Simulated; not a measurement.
# MgBH (singlet): correlated methods under varied settings at scale of all distances = 2.405, part 2 of 2

Gaussian basis; the settings change from run to run.

## 9. CCSD(T) on UHF/cc-pVDZ

Input file in.yaml:

```yaml
crystal:
  periodic: [false, false, false]
  atoms:
    - {symbol: B, position_ang: [0.000000, -0.456627, 3.825989]}
    - {symbol: Mg, position_ang: [0.000000, 0.108634, -1.907683]}
    - {symbol: H, position_ang: [0.000000, 2.278158, 4.964047]}
basis:
  gaussian: {orbitals: cc-pVDZ}
magnetization: {spin_polarized: true, initial_magnetization: 0}
correlation: {method: ccsd_t, electrons: valence, diis_vectors: 4}
output: {forces: true}
```

Run with:

```console
$ dft run in.yaml --threads 1 --pin off --events-out ev --progress --plain --max-ram 2393MiB
```

Log:

```text
Functional definition: HF
  name "HF"
  cite "Fock, Z. Phys. 61, 126 (1930) doi:10.1007/BF01340294"
  parent pbe
  exchange = exact_x
  correlation = 0
341 factors; integrals over basis functions are off by at most 3.7e-4 eV
mean field evaluation 1: about -6108.2867 eV, gradient 8.9e0 eV
mean field evaluation 2: about -6108.2901 eV, gradient 8.9e0 eV
mean field evaluation 4: about -6110.5147 eV, gradient 8.7e-1 eV
mean field evaluation 8: about -6110.5294 eV, gradient 2.0e-3 eV
mean field evaluation 16: about -6110.5325 eV, gradient 4.5e-1 eV
mean field evaluation 32: about -6112.7365 eV, gradient 1.3e-7 eV
mean field evaluation 64: about -6110.9040 eV, gradient 8.5e0 eV
mean field evaluation 96: about -6112.7363 eV, gradient 2.6e-2 eV
mean field evaluation 128: about -6112.7165 eV, gradient 2.3e-1 eV
mean field evaluation 160: about -6112.7360 eV, gradient 3.7e-2 eV
mean field evaluation 192: about -6112.7200 eV, gradient 8.7e-2 eV
mean field evaluation 224: about -6111.0427 eV, gradient 7.5e0 eV
mean field evaluation 256: about -6110.7219 eV, gradient 6.5e-1 eV
mean field evaluation 288: about -6110.8786 eV, gradient 3.0e-1 eV
mean field evaluation 320: about -6109.2469 eV, gradient 8.0e0 eV
mean field evaluation 352: about -6112.6761 eV, gradient 4.2e-2 eV
mean field evaluation 384: about -6112.4738 eV, gradient 3.2e0 eV
mean field evaluation 416: about -6110.8815 eV, gradient 9.2e-3 eV
mean field evaluation 448: about -6110.8669 eV, gradient 2.0e-3 eV
mean field evaluation 480: about -6110.7287 eV, gradient 9.9e-3 eV
mean field evaluation 512: about -6110.7444 eV, gradient 1.3e-3 eV
mean field evaluation 544: about -6110.8806 eV, gradient 1.6e-2 eV
mean field evaluation 576: about -6110.7550 eV, gradient 1.3e0 eV
mean field evaluation 608: about -6110.7429 eV, gradient 1.7e-2 eV
mean field evaluation 640: about -6109.5210 eV, gradient 3.3e-3 eV
mean field evaluation 672: about -6109.5734 eV, gradient 6.3e-2 eV
mean field evaluation 704: about -6109.5816 eV, gradient 7.3e-3 eV
mean field evaluation 736: about -6109.6015 eV, gradient 8.9e-3 eV
mean field evaluation 768: about -6109.5818 eV, gradient 8.7e-3 eV
mean field evaluation 800: about -6109.5446 eV, gradient 7.8e-1 eV
mean field evaluation 832: about -6109.4997 eV, gradient 7.4e-1 eV
mean field evaluation 864: about -6109.4815 eV, gradient 9.4e-4 eV
mean field evaluation 896: about -6108.1458 eV, gradient 7.3e0 eV
mean field evaluation 928: about -6112.6766 eV, gradient 5.2e-3 eV
mean field evaluation 960: about -6110.8668 eV, gradient 3.2e-3 eV
mean field evaluation 992: about -6110.7346 eV, gradient 2.4e-3 eV
mean field evaluation 1024: about -6110.8808 eV, gradient 2.1e-2 eV
mean field evaluation 1056: about -6110.8812 eV, gradient 7.6e-3 eV
mean field evaluation 1088: about -6110.7446 eV, gradient 4.4e-2 eV
mean field evaluation 1120: about -6110.8514 eV, gradient 1.1e-1 eV
mean field evaluation 1152: about -6109.5202 eV, gradient 6.8e-2 eV
mean field evaluation 1184: about -6108.4321 eV, gradient 9.7e0 eV
mean field evaluation 1216: about -6108.1370 eV, gradient 8.0e0 eV
mean field evaluation 1248: about -6109.5818 eV, gradient 9.5e-5 eV
mean field -6112.73654488 eV, -224.6389246627 hartree, gradient 9.8e-8 eV, S^2 0.957215; 37 other end points of the search recorded, 0 dependent functions left out
determinant -6112.73654488 eV, -224.6389246627 hartree, with singles and doubles -6115.37299651 eV, -224.7358124729 hartree
determinant -6112.67657146 eV, -224.6367206800 hartree, with singles and doubles -6115.27249634 eV, -224.7321191598 hartree
determinant -6112.67622651 eV, -224.6367080036 hartree, with singles and doubles -6115.27171214 eV, -224.7320903410 hartree
determinant -6110.88160470 eV, -224.5707568684 hartree, with singles and doubles -6112.65270781 eV, -224.6358437071 hartree
determinant -6110.88094732 eV, -224.5707327103 hartree, with singles and doubles -6112.65199471 eV, -224.6358175013 hartree
determinant -6110.87815772 eV, -224.5706301944 hartree, with singles and doubles -6112.65012638 eV, -224.6357488413 hartree
determinant -6110.86680933 eV, -224.5702131485 hartree, with singles and doubles -6112.63767872 eV, -224.6352913983 hartree
determinant -6110.86158608 eV, -224.5700211978 hartree, with singles and doubles -6112.63274234 eV, -224.6351099896 hartree
determinant -6110.85234207 eV, -224.5696814866 hartree, with singles and doubles -6112.62727661 eV, -224.6349091279 hartree
determinant -6110.74444659 eV, -224.5657164007 hartree, with singles and doubles -6112.52008929 eV, -224.6309700664 hartree
determinant -6110.73459678 eV, -224.5653544270 hartree, with singles and doubles -6112.50873407 eV, -224.6305527698 hartree
determinant -6110.72682253 eV, -224.5650687286 hartree, with singles and doubles -6112.50214272 eV, -224.6303105420 hartree
determinant -6109.60770398 eV, -224.5239418805 hartree, with singles and doubles -6112.63689638 eV, -224.6352626480 hartree
determinant -6109.60165412 eV, -224.5237195523 hartree, with singles and doubles -6112.67429656 eV, -224.6366370792 hartree
determinant -6109.58209919 eV, -224.5230009217 hartree, with singles and doubles -6112.64102118 eV, -224.6354142316 hartree
determinant -6109.58177886 eV, -224.5229891497 hartree, with singles and doubles -6112.63000229 eV, -224.6350092949 hartree
determinant -6109.57375706 eV, -224.5226943542 hartree, with singles and doubles -6112.73047000 eV, -224.6387014151 hartree
determinant -6109.57225298 eV, -224.5226390801 hartree, with singles and doubles -6112.72803556 eV, -224.6386119508 hartree
determinant -6109.52089798 eV, -224.5207518189 hartree, with singles and doubles -6112.53566559 eV, -224.6315424848 hartree
determinant -6109.52061013 eV, -224.5207412406 hartree, with singles and doubles -6112.59483509 eV, -224.6337169240 hartree
determinant -6109.51313274 eV, -224.5204664516 hartree, with singles and doubles -6112.51787789 eV, -224.6308887991 hartree
determinant -6109.48150827 eV, -224.5193042735 hartree, with singles and doubles -6112.63987123 eV, -224.6353719715 hartree
determinant -6112.73654488 eV, -224.6389246627 hartree, with singles and doubles -6115.41064250 eV, -224.7371959378 hartree
determinant -6112.67657146 eV, -224.6367206800 hartree, with singles and doubles -6115.27337370 eV, -224.7321514024 hartree
determinant -6112.67622651 eV, -224.6367080036 hartree, with singles and doubles -6115.27233089 eV, -224.7321130796 hartree
determinant -6110.52938151 eV, -224.5578129050 hartree, with singles and doubles -6115.38370907 eV, -224.7362061524 hartree
determinant -6110.52938151 eV, -224.5578129050 hartree, with singles and doubles -6115.36509176 eV, -224.7355219787 hartree
2 core orbitals not correlated: weight in the atoms' cores, before any rotation towards them, 1.000 or more for the frozen orbitals, at most 0.000 for the correlated occupied ones
reference -6112.73654488 eV, -224.6389246627 hartree; 7, 7 occupied and 28, 28 virtual orbitals, 341 factors
second order -1.70279586 eV of doubles, -0.00000000 eV of singles
cycle   1  -2.67409822 eV  change   -6.0e-7 eV  update   6.7e-6
cycle   2  -2.67409891 eV  change   -6.9e-7 eV  update   6.3e-6
cycle   3  -2.67410110 eV  change   -2.2e-6 eV  update   6.0e-6
cycle   4  -2.67410402 eV  change   -2.9e-6 eV  update   5.5e-6
cycle   5  -2.67411151 eV  change   -7.5e-6 eV  update   5.0e-6
cycle   6  -2.67411614 eV  change   -4.6e-6 eV  update   3.8e-6
cycle   7  -2.67412191 eV  change   -5.8e-6 eV  update   3.2e-6
cycle   8  -2.67412381 eV  change   -1.9e-6 eV  update   2.6e-6
cycle   9  -2.67412431 eV  change   -5.0e-7 eV  update   2.4e-6
cycle  10  -2.67412413 eV  change    1.8e-7 eV  update   2.2e-6
cycle  11  -2.67412373 eV  change    4.0e-7 eV  update   2.1e-6
cycle  12  -2.67412235 eV  change    1.4e-6 eV  update   2.0e-6
cycle  13  -2.67412109 eV  change    1.3e-6 eV  update   1.9e-6
cycle  14  -2.67412042 eV  change    6.7e-7 eV  update   1.8e-6
cycle  15  -2.67412011 eV  change    3.1e-7 eV  update   1.7e-6
cycle  16  -2.67412012 eV  change   -2.6e-9 eV  update   1.5e-6
cycle  17  -2.67412005 eV  change    7.1e-8 eV  update   1.4e-6
cycle  18  -2.67412037 eV  change   -3.2e-7 eV  update   1.4e-6
cycle  19  -2.67412082 eV  change   -4.6e-7 eV  update   1.3e-6
cycle  20  -2.67412161 eV  change   -7.9e-7 eV  update   1.1e-6
cycle  21  -2.67412248 eV  change   -8.7e-7 eV  update   9.5e-7
cycle  22  -2.67412292 eV  change   -4.4e-7 eV  update   7.6e-7
cycle  23  -2.67412296 eV  change   -3.4e-8 eV  update   6.8e-7
cycle  24  -2.67412289 eV  change    6.7e-8 eV  update   6.4e-7
cycle   1  -2.67412246 eV  update   5.6e-7
cycle   2  -2.67412231 eV  change    1.4e-7 eV  update   5.3e-7
cycle   3  -2.67412219 eV  change    1.2e-7 eV  update   5.0e-7
cycle   4  -2.67412197 eV  change    2.2e-7 eV  update   4.7e-7
cycle   5  -2.67412166 eV  change    3.1e-7 eV  update   4.1e-7
cycle   6  -2.67412134 eV  change    3.2e-7 eV  update   3.3e-7
cycle   7  -2.67412112 eV  change    2.2e-7 eV  update   2.7e-7
cycle   8  -2.67412097 eV  change    1.4e-7 eV  update   2.3e-7
cycle   9  -2.67412092 eV  change    5.2e-8 eV  update   2.1e-7
cycle  10  -2.67412090 eV  change    2.4e-8 eV  update   2.0e-7
cycle  11  -2.67412092 eV  change   -2.6e-8 eV  update   1.9e-7
cycle  12  -2.67412099 eV  change   -6.8e-8 eV  update   1.8e-7
cycle  13  -2.67412108 eV  change   -8.7e-8 eV  update   1.6e-7
cycle  14  -2.67412116 eV  change   -7.9e-8 eV  update   1.5e-7
cycle  15  -2.67412118 eV  change   -2.6e-8 eV  update   1.5e-7
cycle  16  -2.67412119 eV  change   -9.5e-9 eV  update   1.4e-7
cycle  17  -2.67412118 eV  change    1.7e-8 eV  update   1.4e-7
cycle  18  -2.67412115 eV  change    2.6e-8 eV  update   1.3e-7
cycle  19  -2.67412111 eV  change    3.9e-8 eV  update   1.3e-7
cycle  20  -2.67412106 eV  change    4.8e-8 eV  update   1.2e-7
cycle  21  -2.67412104 eV  change    2.4e-8 eV  update   1.1e-7
cycle  22  -2.67412103 eV  change    1.2e-8 eV  update   1.0e-7
cycle  23  -2.67412103 eV  change   -2.1e-9 eV  update   1.0e-7
cycle  24  -2.67412104 eV  change   -7.9e-9 eV  update   9.7e-8
cycle  25  -2.67412106 eV  change   -1.6e-8 eV  update   9.3e-8
cycle  26  -2.67412108 eV  change   -2.5e-8 eV  update   8.8e-8
cycle  27  -2.67412110 eV  change   -1.6e-8 eV  update   8.0e-8
cycle  28  -2.67412110 eV  change   -8.8e-9 eV  update   7.5e-8
cycle  29  -2.67412111 eV  change   -3.5e-9 eV  update   7.3e-8
cycle  30  -2.67412111 eV  change  -8.2e-10 eV  update   7.1e-8
cycle  31  -2.67412111 eV  change    1.5e-9 eV  update   6.9e-8
cycle  32  -2.67412110 eV  change    4.3e-9 eV  update   6.6e-8
cycle  33  -2.67412110 eV  change    6.4e-9 eV  update   6.4e-8
cycle  34  -2.67412109 eV  change    6.9e-9 eV  update   6.1e-8
cycle  35  -2.67412108 eV  change    6.9e-9 eV  update   5.9e-8
cycle  36  -2.67412108 eV  change    4.3e-9 eV  update   5.7e-8
cycle  37  -2.67412108 eV  change    2.6e-9 eV  update   5.5e-8
cycle  38  -2.67412108 eV  change  -3.3e-10 eV  update   5.3e-8
cycle  39  -2.67412108 eV  change   -5.7e-9 eV  update   5.0e-8
cycle  40  -2.67412109 eV  change   -6.9e-9 eV  update   4.6e-8
cycle  41  -2.67412110 eV  change   -7.1e-9 eV  update   4.4e-8
cycle  42  -2.67412110 eV  change   -4.5e-9 eV  update   4.3e-8
cycle  43  -2.67412110 eV  change   -3.1e-9 eV  update   4.2e-8
cycle  44  -2.67412111 eV  change   -1.6e-9 eV  update   4.1e-8
cycle  45  -2.67412110 eV  change    1.9e-9 eV  update   3.9e-8
cycle  46  -2.67412110 eV  change    3.1e-9 eV  update   3.7e-8
cycle  47  -2.67412110 eV  change    3.9e-9 eV  update   3.6e-8
cycle  48  -2.67412109 eV  change    3.2e-9 eV  update   3.5e-8
cycle  49  -2.67412109 eV  change    2.4e-9 eV  update   3.4e-8
cycle  50  -2.67412109 eV  change   8.8e-10 eV  update   3.3e-8
cycle  51  -2.67412109 eV  change   -2.2e-9 eV  update   3.2e-8
perturbative correction -0.05186715 eV, -0.0019060827 hartree
the calculation of the forces begins
Total energy: -6115.46253312 eV, -224.7391028829 hartree
Atom 0 at     0.000000    -0.456627     3.825989 Å, force     0.000000     0.477682     0.193353 eV/Å
Atom 1 at     0.000000     0.108634    -1.907683 Å, force     0.000000    -0.000541     0.005131 eV/Å
Atom 2 at     0.000000     2.278158     4.964047 Å, force     0.000000    -0.477141    -0.198484 eV/Å
Dipole moment:     0.000000    -0.115843    -0.060670 e Å
```

Wall time 21 s (1 thread of Intel Xeon at 2.60GHz, shared host).

From the report: ⟨S²⟩ of the determinant 0.957 (pure singlet: 0.00); correlation -2.7260 eV; T1 0.022; largest double amplitude 0.19. The determinant of CCSD(T) (⟨S²⟩ 0.96) is far from a pure spin state, so its energy mixes those of several spin states; high orders of coupled cluster remove much of that, low ones don't.

## 10. CCSDT(Q) on UHF/cc-pVDZ

in.yaml, as its differences from that of step 9:

```diff
@@ -9,3 +9,3 @@
 magnetization: {spin_polarized: true, initial_magnetization: 0}
-correlation: {method: ccsd_t, electrons: valence, diis_vectors: 4}
-output: {forces: true}
+correlation: {method: ccsdt_q, electrons: outside_noble_gas, diis_vectors: 4}
+scf: {lower_state_search: off}
```

The command is unchanged.

Log:

```text
Functional definition: HF
  name "HF"
  cite "Fock, Z. Phys. 61, 126 (1930) doi:10.1007/BF01340294"
  parent pbe
  exchange = exact_x
  correlation = 0
these checks for a lower state are left out or cut short: stability, starts, cluster_reference, orbital_swaps, neighbouring_geometries, increment
611 factors; integrals over basis functions are off by at most 2.0e-7 eV
mean field evaluation 1: about -6108.2870 eV, gradient 8.9e0 eV
mean field evaluation 2: about -6108.2902 eV, gradient 8.9e0 eV
mean field evaluation 4: about -6110.5151 eV, gradient 8.7e-1 eV
mean field evaluation 8: about -6110.5294 eV, gradient 1.2e-3 eV
mean field -6110.52935721 eV, -224.5578120118 hartree, gradient 1.8e-6 eV, S^2 0.000000; 0 other end points of the search recorded, 0 dependent functions left out
6 core orbitals not correlated: weight in the atoms' cores, before any rotation towards them, 1.000 or more for the frozen orbitals, at most 0.000 for the correlated occupied ones
reference -6110.52935721 eV, -224.5578120118 hartree; 3, 3 occupied and 28, 28 virtual orbitals, 611 factors
second order -2.80434840 eV of doubles, -0.00000000 eV of singles
cycle   1  -3.45003102 eV  change   -9.0e-1 eV  update   1.7e-1
cycle   2  -4.48709062 eV  change    -1.0e0 eV  update   1.2e-1
cycle   3  -4.94345494 eV  change   -4.6e-1 eV  update   6.4e-2
cycle   4  -4.88775726 eV  change    5.6e-2 eV  update   2.5e-2
cycle   5  -4.96960449 eV  change   -8.2e-2 eV  update   1.5e-2
cycle   6  -4.96564700 eV  change    4.0e-3 eV  update   4.4e-3
cycle   7  -4.95867798 eV  change    7.0e-3 eV  update   2.9e-3
cycle   8  -4.96167568 eV  change   -3.0e-3 eV  update   1.4e-3
cycle   9  -4.96056948 eV  change    1.1e-3 eV  update   8.4e-4
cycle  10  -4.96211051 eV  change   -1.5e-3 eV  update   5.3e-4
cycle  11  -4.96244192 eV  change   -3.3e-4 eV  update   2.2e-4
cycle  12  -4.96235268 eV  change    8.9e-5 eV  update   1.2e-4
cycle  13  -4.96221236 eV  change    1.4e-4 eV  update   6.2e-5
cycle  14  -4.96217961 eV  change    3.3e-5 eV  update   3.3e-5
cycle  15  -4.96215224 eV  change    2.7e-5 eV  update   2.5e-5
cycle  16  -4.96215436 eV  change   -2.1e-6 eV  update   2.2e-5
cycle  17  -4.96216295 eV  change   -8.6e-6 eV  update   2.0e-5
cycle  18  -4.96217669 eV  change   -1.4e-5 eV  update   1.9e-5
cycle  19  -4.96218873 eV  change   -1.2e-5 eV  update   1.8e-5
cycle  20  -4.96220767 eV  change   -1.9e-5 eV  update   1.7e-5
cycle  21  -4.96221555 eV  change   -7.9e-6 eV  update   1.5e-5
cycle  22  -4.96221636 eV  change   -8.0e-7 eV  update   1.4e-5
cycle  23  -4.96221850 eV  change   -2.1e-6 eV  update   1.0e-5
cycle  24  -4.96220596 eV  change    1.3e-5 eV  update   7.2e-6
cycle  25  -4.96220006 eV  change    5.9e-6 eV  update   5.0e-6
cycle  26  -4.96219392 eV  change    6.1e-6 eV  update   3.6e-6
cycle  27  -4.96218983 eV  change    4.1e-6 eV  update   2.4e-6
cycle  28  -4.96218541 eV  change    4.4e-6 eV  update   2.0e-6
cycle  29  -4.96218451 eV  change    9.0e-7 eV  update   1.5e-6
cycle  30  -4.96218394 eV  change    5.7e-7 eV  update   1.3e-6
cycle  31  -4.96218498 eV  change   -1.0e-6 eV  update   1.2e-6
cycle   1  -4.96218390 eV  update   1.0e-6
cycle   2  -4.96218356 eV  change    3.4e-7 eV  update   9.0e-7
cycle   3  -4.96218262 eV  change    9.4e-7 eV  update   7.9e-7
cycle   4  -4.96218181 eV  change    8.1e-7 eV  update   7.1e-7
cycle   5  -4.96218104 eV  change    7.7e-7 eV  update   6.6e-7
cycle   6  -4.96218172 eV  change   -6.8e-7 eV  update   5.7e-7
cycle   7  -4.96218161 eV  change    1.1e-7 eV  update   4.9e-7
cycle   8  -4.96218236 eV  change   -7.5e-7 eV  update   4.3e-7
cycle   9  -4.96218262 eV  change   -2.6e-7 eV  update   3.5e-7
perturbative correction 0.00411183 eV, 0.0001511071 hartree
WARN: these amplitudes may be one of several solutions (largest doubles amplitude 0.52, level shift 1.25 eV)
Total energy: -6115.48742799 eV, -224.7400177524 hartree
Checks for a lower state left out: stability, starts, cluster_reference, orbital_swaps, neighbouring_geometries, increment
```

It took 10 s on 1 thread of Intel Xeon at 2.60GHz, shared host.

From the report: ⟨S²⟩ of the determinant 0.000 (pure singlet: 0.00); correlation -4.9581 eV; T1 0.091; largest double amplitude 0.52. The report flags that the cluster equations may have other roots.

## 11. The runs in one table

Where basis and cores are those of an earlier FCI/cc-pVDZ run (-6115.4872 eV), and the records show the same count of frozen orbitals and kind of state, the miss against it is given; a blank cell means that this couldn't be shown. † marks a result that the program doubts.

```tsv
level	correlated	functions	energy (eV)	from FCI (meV)	time
HF/def2-mTZVP		36	-6112.7175		0.63 s
NEVPT2(2,6)/cc-pVDZ	outside noble gas	37	-6114.4998	987.3	10 s
CASSCF(4,8)/cc-pVDZ		37	-6113.7189	1768.3	9 s
BCCD(T) on RHF/x2c-TZVPPall †	outside noble gas	77	-6124.2257		4.3 s
CISDT/STO-3G	outside noble gas	15	-6032.0145		0.33 s
CISDT/STO-3G	outside noble gas	15	-6032.0145		0.24 s
NEVPT2(2,5)/cc-pVDZ (lowest root of an average)	outside noble gas	37	-6114.5149		1.9 s
CCSD(T) on UHF/cc-pVDZ	valence	37	-6115.4625		21 s
CCSDT(Q) on UHF/cc-pVDZ †	outside noble gas	37	-6115.4874	-0.3	10 s
```

## 12. Outcome

What follows sums up all 2 parts.

| quantity | value |
| --- | --- |
| runs | 9 |
| quickest | CISDT/STO-3G, 0.24 s |
| slowest | CCSD(T) on UHF/cc-pVDZ, 21 s |

What this shows: Total energies in different bases, with other cores or another treatment of relativity can't be set against each other. CCSD(T) on UHF/cc-pVDZ took 88 times as long as CISDT/STO-3G; the jobs differ in more than the method. Among the correlated runs with a miss given, it spans -0 to +987 meV. Hartree-Fock, CASSCF and CASCI lack dynamic correlation by design.
